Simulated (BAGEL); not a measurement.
# HF/6-31G(d) (density fitting with qzvpp-jkfit, spherical functions) run of C3HN (cyanoacetylene)

Aim: the vertical singlet–triplet gap of C3HN (cyanoacetylene) at HF/6-31G* (density fitting with qzvpp-jkfit, spherical functions), from 2 runs. 

The calculation is run with BAGEL 1.2.2.

2 further runs of the same task are left out: 2 set aside as unsound or not needed. Runs told in other sessions of the task aren't counted.

**The experiment to reproduce.**

NIST CCCBDB quotes, for the gas: dipole moment 3.72 D.

How close the calculation comes is told below.

### Step 1. The system as given

C3HN has 5 atoms, charge 0, and is taken as a singlet. SMILES: `C#CC#N`. The shape is that of a PBE0-D4/def2-TZVP optimisation.

Bond lengths: C1–C2 1.201 Å, C2–C3 1.369 Å, C3–N4 1.154 Å, C1–H5 1.066 Å. Angles: C1–C2–C3 180.0°, C2–C3–N4 180.0°, C2–C1–H5 179.9°.

### Step 2. The energy at HF/6-31G(d) (density fitting with qzvpp-jkfit, spherical functions)

The input, input.json:

```json
{ "bagel": [

{
  "title": "molecule",
  "basis": "6-31gs.json",
  "df_basis": "qzvpp-jkfit",
  "angstrom": true,
  "geometry": [
    { "atom": "C", "xyz": [      -0.137800,       1.253000,       0.148800 ] },
    { "atom": "C", "xyz": [      -0.000300,       0.068900,       0.002100 ] },
    { "atom": "C", "xyz": [       0.157500,      -1.280600,      -0.165000 ] },
    { "atom": "N", "xyz": [       0.291100,      -2.418400,      -0.305600 ] },
    { "atom": "H", "xyz": [      -0.260600,       2.303500,       0.278300 ] }
  ]
},

{
  "title": "hf",
  "charge": 0
},

{
  "title": "print",
  "file": "orbitals.molden",
  "orbitals": true
}

]}
```

The basis set 6-31G* is read from a file made from the Basis Set Exchange's data (not shown).

The run is started by

```console
BAGEL_NUM_THREADS=1 BAGEL input.json > input.out
```

What it wrote:

```text
* using 1 threads per process

  ===============================================================
  ===============================================================

  *** Geometry ***

  { "atom" : "C", "xyz" : [     -0.260404,      2.367827,      0.281191 ] },
  { "atom" : "C", "xyz" : [     -0.000567,      0.130202,      0.003968 ] },
  { "atom" : "C", "xyz" : [      0.297632,     -2.419983,     -0.311805 ] },
  { "atom" : "N", "xyz" : [      0.550099,     -4.570114,     -0.577500 ] },
  { "atom" : "H", "xyz" : [     -0.492463,      4.352984,      0.525911 ] },

  Number of auxiliary basis functions:      320

  Since a DF basis is specified, we compute 2- and 3-index integrals:
    o Being stored without compression. Storage requirement is 0.009 GB

  Number of basis functions:       58
  Number of electrons      :       26

    * METHOD: MOLECULE                             0.15

  *** RHF ***

  === Nuclear Repulsion ===
    77.2500150810

      * DIIS with orbital gradients will be used.

  === RHF iteration (6-31gs.json) ===
      0       -168.37351439          0.02590074           0.02
      1       -168.43995996          0.02305178           0.02
      2       -168.54369602          0.00309080           0.02
      3       -168.54627387          0.00135172           0.02
      4       -168.54667314          0.00035287           0.02
      5       -168.54670929          0.00010547           0.02
      6       -168.54671329          0.00003445           0.03
      7       -168.54671370          0.00000859           0.03
      8       -168.54671372          0.00000441           0.02
      9       -168.54671372          0.00000130           0.02
     10       -168.54671372          0.00000035           0.02
     11       -168.54671372          0.00000012           0.02
     12       -168.54671372          0.00000003           0.02
     13       -168.54671372          0.00000001           0.02
     14       -168.54671372          0.00000000           0.02
    * SCF iteration converged.

    * Permanent dipole moment:
           (    0.189056,    -1.615033,    -0.199562) a.u.

    * METHOD: HF                                   0.43

    * METHOD: PRINT                                0.01

  ===============================================================
```

It took 0.93 s on 1 thread of Intel Xeon Platinum 8259CL at 2.50GHz (Skylake/Cascade Lake), shared host; peak memory 0.079 GiB.

### Step 3. The triplet

The input, job.json:

```json
{ "bagel" : [

{
  "title" : "molecule",
  "basis" : "6-31gs.json",
  "df_basis" : "qzvpp-jkfit",
  "angstrom" : true,
  "geometry" : [
    { "atom" : "C", "xyz" : [   -0.137800,    1.253000,    0.148800 ] },
    { "atom" : "C", "xyz" : [   -0.000300,    0.068900,    0.002100 ] },
    { "atom" : "C", "xyz" : [    0.157500,   -1.280600,   -0.165000 ] },
    { "atom" : "N", "xyz" : [    0.291100,   -2.418400,   -0.305600 ] },
    { "atom" : "H", "xyz" : [   -0.260600,    2.303500,    0.278300 ] }
  ]
},
{
  "title" : "uhf",
  "nopen" : 2
},
{
  "title" : "print",
  "file" : "orbitals.molden",
  "orbitals" : true
}

]}
```

The basis set 6-31G* is read from a file made from the Basis Set Exchange's data (not shown).

The run is started by

```console
BAGEL_NUM_THREADS=1 BAGEL job.json > job.out
```

What it wrote:

```text
* using 1 threads per process

  ===============================================================
  ===============================================================

  *** Geometry ***

  { "atom" : "C", "xyz" : [     -0.260404,      2.367827,      0.281191 ] },
  { "atom" : "C", "xyz" : [     -0.000567,      0.130202,      0.003968 ] },
  { "atom" : "C", "xyz" : [      0.297632,     -2.419983,     -0.311805 ] },
  { "atom" : "N", "xyz" : [      0.550099,     -4.570114,     -0.577500 ] },
  { "atom" : "H", "xyz" : [     -0.492463,      4.352984,      0.525911 ] },

  Number of auxiliary basis functions:      320

  Since a DF basis is specified, we compute 2- and 3-index integrals:
    o Being stored without compression. Storage requirement is 0.009 GB

  Number of basis functions:       58
  Number of electrons      :       26

    * METHOD: MOLECULE                             0.14

  *** Open-shell HF ***

  === Nuclear Repulsion ===
    77.2500150810

      * DIIS with orbital gradients will be used.

  === UHF iteration (6-31gs.json) ===
      0       -168.15939990          0.05075447           0.06
      1       -168.21792523          0.05070967           0.06
      2       -168.24169406          0.04707746           0.06
      3       -168.37800707          0.00344422           0.06
      4       -168.38409070          0.00234049           0.06
      5       -168.38670637          0.00169423           0.06
      6       -168.39055697          0.00153284           0.06
      7       -168.39390354          0.00139492           0.06
      8       -168.40050714          0.00077014           0.05
      9       -168.40076376          0.00058743           0.05
     10       -168.40168961          0.00028899           0.05
     11       -168.40184040          0.00019802           0.05
     12       -168.40186695          0.00012720           0.04
     13       -168.40190586          0.00004051           0.04
     14       -168.40192140          0.00002551           0.04
     15       -168.40193158          0.00001862           0.04
     16       -168.40194450          0.00001485           0.04
     17       -168.40195065          0.00001142           0.06
     18       -168.40196305          0.00000939           0.04
     19       -168.40196759          0.00000857           0.04
     20       -168.40198090          0.00000624           0.04
     21       -168.40198878          0.00000443           0.04
     22       -168.40199149          0.00000315           0.04
     23       -168.40199191          0.00000150           0.04
     24       -168.40199202          0.00000101           0.04
     25       -168.40199191          0.00000085           0.04
     26       -168.40199203          0.00000073           0.04
     27       -168.40199214          0.00000056           0.04
     28       -168.40199221          0.00000033           0.04
     29       -168.40199221          0.00000021           0.04
     30       -168.40199221          0.00000011           0.04
     31       -168.40199222          0.00000006           0.04
     32       -168.40199222          0.00000005           0.04
     33       -168.40199222          0.00000003           0.04
     34       -168.40199222          0.00000003           0.04
     35       -168.40199222          0.00000002           0.04
     36       -168.40199222          0.00000001           0.05
     37       -168.40199222          0.00000001           0.04
    * SCF iteration converged.

    * S^2 (UHF) is 2.1579

    * Permanent dipole moment:
           (    0.204217,    -1.744468,    -0.215481) a.u.

    * METHOD: UHF                                  1.88

    * METHOD: PRINT                                0.01

  ===============================================================
```

Wall time 2.4 s (1 thread of Intel Xeon Platinum 8259CL at 2.50GHz (Skylake/Cascade Lake), shared host); peak memory 0.079 GiB.

### Step 4. Outcome

Level: HF/6-31G* (density fitting with qzvpp-jkfit, spherical functions).

| quantity | value |
| --- | --- |
| singlet: total energy | -168.54671 Eh |
| singlet: dipole moment | 4.16 D |
| singlet: HOMO energy | -11.48 eV |
| singlet: LUMO energy | 2.74 eV |
| singlet: HOMO–LUMO gap | 14.21 eV |
| triplet: total energy | -168.40199 Eh |
| triplet: dipole moment | 4.50 D |
| triplet: ⟨S²⟩ | 2.158 |
| vertical energy of the triplet above the singlet | 3.938 eV |

In words: At this shape the triplet lies 3.94 eV (380 kJ/mol) above the singlet. At HF/6-31G*: The measured dipole moment is 3.72 D (NIST CCCBDB); the computed value is 0.44 D (12 %) too high. ⟨S²⟩ (triplet) is 2.16 where a pure triplet has 2.00: the reference is spin-contaminated.
